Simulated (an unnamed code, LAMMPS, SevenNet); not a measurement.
## Bulk modulus B0 of A-type hexagonal La2O3: levels of theory against measurement

Reference value: 113 GPa (measured, 300 K, not corrected to a static lattice; as tabulated in Santana et al. (2016), arXiv:1608.06321).

```tsv
level (code)	value (GPa)	cell (Å³/atom)	difference (%)
ionic model bush1994 (shell model, LAMMPS)	158	16.53	+40
ionic model ilett1993 (shell model, LAMMPS)	175	16.21	+55
ionic model lewis1985a (rigid ions, LAMMPS)	134	16.58	+18.6
SevenNet-l3i5 (SevenNet)	107	16.61	-5.3
LDA (unnamed code)	124	15.54	+9.7
PBE (unnamed code)	109	16.64	-3.5
PBEsol (unnamed code)	117	15.96	+3.5
r²SCAN (unnamed code)	116	16.43	+2.7
```

Leaving aside ionic model bush1994, ionic model ilett1993, ionic model lewis1985a, which can be fitted to such values or carry a doubt: The reference is not for a static lattice or low temperature, so close values are not ranked against it.

The measured value isn't corrected to a static lattice, so vibrations enter the comparison. A static lattice is as a rule stiffer than a warm one, by over a tenth in soft solids.  Each level is taken at its own relaxed cell. Cutoffs differ between the levels. The unnamed code's density-functional and Hartree–Fock values are scalar-relativistic unless marked +SOC, with PAW data made under PBE.

Empirical potentials (ionic model bush1994, ionic model ilett1993, ionic model lewis1985a) are fitted to chosen data, which need not cover the solid at hand: agreement can be built in, and what lay outside the fit can be far off. Machine-learned potentials (SevenNet-l3i5) are trained on DFT data, which may include these solids.

Differences are worked out from the printed values.

The unnamed code is a program for electronic structure.
